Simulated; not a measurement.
# MgF radical (SMILES [F][Mg]): single points off equilibrium

Aim: energy, forces and dipole at a structure displaced at random from a GFN2-xTB minimum, from CCSD(T) and from density functionals.

Method: single points in def2-TZVPP; program: unnamed code, Gaussian basis.

Correlated methods freeze the cores. The outer core shell of Li, Na, Mg and K is correlated. Orbitals are unrestricted. B3LYP uses VWN-RPA correlation.

### Step 1. Where the work starts

SMILES `[F][Mg]`, 2 atoms, charge 0, spin multiplicity 2.

Atoms are counted from 1 here; the program's logs count them from 0.

Bond lengths: F1–Mg2 1.627 Å.

Geometry (Å):

| atom | x (Å) | y (Å) | z (Å) |
| --- | --- | --- | --- |
| F1 | -0.7419 | 0.1803 | -0.3159 |
| Mg2 | 0.6698 | -0.2968 | 0.3369 |

### Step 2. CCSD(T)/def2-TZVPP

run/in.yaml

```yaml
crystal:
  periodic: [false, false, false]
  atoms:
    - {symbol: F, position_ang: [-0.741900, 0.180300, -0.315900]}
    - {symbol: Mg, position_ang: [0.669800, -0.296800, 0.336900]}
basis:
  gaussian: {orbitals: def2-TZVPP}
magnetization: {spin_polarized: true, initial_magnetization: 1}
correlation: {method: ccsd_t}
scf: {omitted_lower_state_checks: [cluster_reference]}
output: {forces: true}
```

No record of the launch command was kept for these runs.

### Step 3. PBE0-D4/def2-TZVPP

run/in.yaml, as its differences from that of step 2:

```diff
@@ -8,4 +8,3 @@
 magnetization: {spin_polarized: true, initial_magnetization: 1}
-correlation: {method: ccsd_t}
-scf: {omitted_lower_state_checks: [cluster_reference]}
-output: {forces: true}
+hamiltonian: {xc: pbe0, dispersion: d4}
+output: {forces: true, orbitals: {seedname: orbitals}}
```

### Step 4. wB97M-V/def2-TZVPP

run/in.yaml, as its differences from that of step 3:

```diff
@@ -8,3 +8,3 @@
 magnetization: {spin_polarized: true, initial_magnetization: 1}
-hamiltonian: {xc: pbe0, dispersion: d4}
-output: {forces: true, orbitals: {seedname: orbitals}}
+hamiltonian: {xc: {name: wB97M-V}}
+output: {forces: true}
```

### Step 5. r2SCAN-D4/def2-TZVPP

run/in.yaml, as its differences from that of step 4:

```diff
@@ -8,3 +8,3 @@
 magnetization: {spin_polarized: true, initial_magnetization: 1}
-hamiltonian: {xc: {name: wB97M-V}}
+hamiltonian: {xc: r2scan, dispersion: d4}
 output: {forces: true}
```

### Step 6. PBE-D4/def2-TZVPP

run/in.yaml, as its differences from that of step 5:

```diff
@@ -8,3 +8,3 @@
 magnetization: {spin_polarized: true, initial_magnetization: 1}
-hamiltonian: {xc: r2scan, dispersion: d4}
+hamiltonian: {xc: pbe, dispersion: d4}
 output: {forces: true}
```

### Step 7. SPW92/def2-TZVPP

run/in.yaml, as its differences from that of step 6:

```diff
@@ -8,3 +8,3 @@
 magnetization: {spin_polarized: true, initial_magnetization: 1}
-hamiltonian: {xc: pbe, dispersion: d4}
+hamiltonian: {xc: lda}
 output: {forces: true}
```

### Step 8. B3LYP-D4/def2-TZVPP

run/in.yaml, as its differences from that of step 7:

```diff
@@ -8,3 +8,3 @@
 magnetization: {spin_polarized: true, initial_magnetization: 1}
-hamiltonian: {xc: lda}
+hamiltonian: {xc: {name: B3LYP}, dispersion: d4}
 output: {forces: true}
```

(Steps that only read results are left out.)

Q: Predict the outcome of this session. Wanted: energy less free atoms, CCSD(T)/def2-TZVPP; RMS force component; RMS force error; HOMO and LUMO, PBE0-D4; T1 diagnostic.

As calculated:

```
                                  quantity                                                                                          value
energy less free atoms, CCSD(T)/def2-TZVPP                                                                                      -4.076 eV
                       RMS force component                                                           2.067 to 2.424 eV/Å over the methods
                           RMS force error  PBE0-D4 0.037, wB97M-V 0.047, r2SCAN-D4 0.007, PBE-D4 0.195, SPW92 0.163, B3LYP-D4 0.049 eV/Å
                    HOMO and LUMO, PBE0-D4                                                                             -5.58 and -2.47 eV
                             T1 diagnostic                                                                                          0.011
```

Against CCSD(T) the functionals' energies less atoms differ by -1.009 to +0.025 eV, PBE-D4 by -0.331 eV. A larger basis would deepen the CCSD(T) value, while the functionals are nearly converged already, so the order here is not reliable. On forces the order runs from r2SCAN-D4 to PBE-D4. Frozen-core CCSD(T) forces in triple zeta carry basis errors of their own, and this is one geometry, so small gaps rank nothing.

**Sources of the measured values.**

The optical data come from laser-induced fluorescence of MgF in cryogenic buffer gas beams [1][2], with the source cell cooled to 2.7 K in one of the experiments [1]. For ²⁴MgF, the 0–0 origin of A ²Π – X ²Σ⁺, defined as E₀(A) − γ/2, is 834855315.2 ± 20 MHz, the standard deviation of the fit being 3 MHz [1]. The P₁(1)/Q₁₂(1) feature, from X (v=0, N=1) to A ²Π₁/₂ (v=0, J=1/2), lies at 834294.32 ± 0.55 GHz [2]. The two do not conflict: the origin refers to the centre of the spin-orbit pair, and the line to its lower component. The spin-orbit and spin-rotation constants are strongly correlated in the fit, which fixes their sum, A + γ, at 1091346 ± 3 MHz [1]. The B ²Σ⁺ (v=0) state has its origin T₀ at 1114851907 ± 3 MHz, the uncertainty being the standard error of the fit [2].

The v=0 rotational constants are 15496.8125 MHz for X, from earlier millimetre-wave work quoted in [1], 15788.2 ± 0.3 MHz for A [1] and 16066.9 ± 0.8 MHz for B [2]. For A ²Π₁/₂ (v=1), a comparison of three spectral features gives 15430 ± 40 MHz, with the relative laser frequency dominating the uncertainty [2]. This constant is given for the ²Π₁/₂ component alone, whose effective value is lowered by the rotational mixing of the two spin-orbit components, so its difference from the v=0 constant of the whole ²Π state should not be read as a purely vibrational effect.

The ¹⁹F hyperfine constants of X (v=0) are b_F = 214.2 MHz and c = 178.5 MHz, also quoted from the earlier work, which used b = b_F − c/3 [1]. In B (v=0) they are b_F = 443 ± 18 MHz and c = 653 ± 56 MHz [2]. For A (v=0) the fit gives a = 109 ± 6 MHz, d = 135 ± 7 MHz and the combination b_F + 2c/3 = −52 ± 14 MHz [1]; the last is not a Fermi contact term alone.

Stark shifts of rotational lines in the A–X spectrum give permanent electric dipole moments for ²⁴MgF of 2.88 ± 0.20 D in X and 3.20 ± 0.22 D in A [1].

Sources

[1] "Hyperfine resolved optical spectroscopy of the A$^2\Pi \leftarrow $X$^2\Sigma^+$ transition in MgF" (2021, arXiv:2112.06555)
[2] "Spectroscopy of laser cooling transitions in MgF" (2024, arXiv:2403.11785)

Cost: 7 timed runs behind this (inputs of 2 atoms) took 0.3 to 8 s of wall time each (median 0.55 s), on 4 threads (processor not recorded). Of these: PBE-D4/def2-TZVPP, 0.45 s; PBE0-D4/def2-TZVPP, 0.5 s; B3LYP-D4/def2-TZVPP, 0.55 s; r2SCAN-D4/def2-TZVPP, 1.1 s; wB97M-V/def2-TZVPP, 2.1 s; CCSD(T)/def2-TZVPP, 8 s. This isn't a like-for-like benchmark. The program was a development build.
